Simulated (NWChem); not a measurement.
**PBE/def2-SVP run of CS (carbon monosulfide)**

What is the vertical ionisation energy of CS (carbon monosulfide) at PBE/def2-SVP? 

The calculation is run with NWChem 7.3.0.

2 further runs of the same task are left out: 2 set aside as unsound or not needed.

**The experiment to reproduce.**

From NIST CCCBDB, for the gas: dipole moment 1.98 D.

The results are compared with them further down.

## 1. The molecule

CS: 2 atoms, total charge 0, spin state singlet. As SMILES, `[C-]#[S+]`. The bond length is the measured one.

Bond lengths: C1–S2 1.535 Å.

## 2. The energy at PBE/def2-SVP

Input file calc.nw:

```
start calc
title "carbon monosulfide"
memory stack 880 mb heap 220 mb global 1100 mb
geometry noautosym nocenter noautoz
C      0.000000     0.000000     0.000000
S      0.000000     0.000000     1.534941
end
basis spherical bse
* library def2-SVP
end
dft
xc xpbe96 cpbe96
grid lebedev 35 6
convergence energy 1e-08
maxiter 100
mulliken
noprint "final vectors analysis"
end
task dft energy
```

Started as:

```bash
$ nwchem calc.nw > calc.out
```

The program printed:

```text
[...]
          Wavefunction type:  closed shell.
          No. of atoms     :     2
          No. of electrons :    22
[...]
          Charge           :     0
          Spin multiplicity:     1
[...]
          AO basis - number of functions:    32
[...]
              XC Information
              --------------
          PerdewBurkeErnzerhof Exchange Functional  1.000
            Perdew 1991 LDA Correlation Functional  1.000 local
           PerdewBurkeErnz. Correlation Functional  1.000 non-local
[...]
 d= 0,ls=0.0,diis     1   -435.8123294888 -4.69D+02  2.48D-02  2.34D-01     0.2
[...]
 d= 0,ls=0.0,diis    10   -435.8382401224 -4.78D-10  1.64D-07  2.59D-11     1.0
         Total DFT energy =     -435.838240122363
      One electron energy =     -665.658564027414
           Coulomb energy =      227.466014466307
    Exchange-Corr. energy =      -30.742087037715
 Nuclear repulsion energy =       33.096396476458
[...]
      Total Density - Mulliken Population Analysis
     ---------------------------------------------
    Atom       Charge   Shell Charges
 -----------   ------   -------------------------------------------------------
    1 C    6     6.12   1.99  1.15  0.76  1.56  0.63  0.03
    2 S   16    15.88   2.00  1.98  1.30  0.60  5.92  1.84  2.18  0.06
[...]
```

Wall time 1.6 s (1 thread of Intel Xeon Platinum 8488C (Sapphire Rapids), shared host); peak memory 0.1 GiB.

## 3. The doublet cation at the same level

Input file run.nw:

```
START run
TITLE "CS"
memory total 2200 mb
charge 1

GEOMETRY units angstroms noautosym nocenter noautoz
C      0.000000     0.000000     0.000000
S      0.000000     0.000000     1.534941
END

BASIS spherical bse
* library def2-SVP
END

DFT
xc xpbe96 cpbe96
mult 2
grid lebedev 35 6
convergence energy 1e-08
iterations 100
mulliken
noprint "final vectors analysis"
END

TASK dft energy
```

Started as:

```bash
$ nwchem run.nw > run.out
```

The program printed:

```text
[...]
          Wavefunction type:  spin polarized.
          No. of atoms     :     2
          No. of electrons :    21
[...]
          Charge           :     1
          Spin multiplicity:     2
[...]
          AO basis - number of functions:    32
[...]
              XC Information
              --------------
          PerdewBurkeErnzerhof Exchange Functional  1.000
            Perdew 1991 LDA Correlation Functional  1.000 local
           PerdewBurkeErnz. Correlation Functional  1.000 non-local
[...]
 d= 0,ls=0.0,diis     1   -435.1340896169 -4.68D+02  5.19D-02  6.29D-01     0.2
[...]
 d= 0,ls=0.0,diis    12   -435.4233873838 -1.40D-09  9.05D-07  4.10D-10     1.3
[...]
         Total DFT energy =     -435.423387383843
      One electron energy =     -658.112930664842
           Coulomb energy =      220.006580614167
    Exchange-Corr. energy =      -30.413433809626
 Nuclear repulsion energy =       33.096396476458
[...]
      Total Density - Mulliken Population Analysis
     ---------------------------------------------
    Atom       Charge   Shell Charges
 -----------   ------   -------------------------------------------------------
    1 C    6     5.62   1.99  1.11  0.30  1.61  0.58  0.03
    2 S   16    15.38   2.00  1.99  1.41  0.50  5.92  1.75  1.74  0.08
[...]
      <S2> =      0.7861 (Exact =     0.7500)
[...]
```

Run time: 1.9 s. Hardware: 1 thread of Intel Xeon Platinum 8488C (Sapphire Rapids), shared host; peak memory 0.11 GiB.

## 4. Summary of results

At PBE/def2-SVP:

| quantity | value |
| --- | --- |
| singlet CS: total energy | -435.83824 Eh |
| singlet CS: dipole moment | 1.89 D |
| doublet cation: total energy | -435.42339 Eh |
| doublet cation: ⟨S²⟩ | 0.786 |
| vertical ionisation energy (to the doublet cation) | 11.289 eV |

The vertical ionisation energy comes to 11.29 eV (1089 kJ/mol). At PBE/def2-SVP: Experiment gives 1.98 D for the dipole moment (NIST CCCBDB), so the computed value is 0.09 D (5 %) too low.
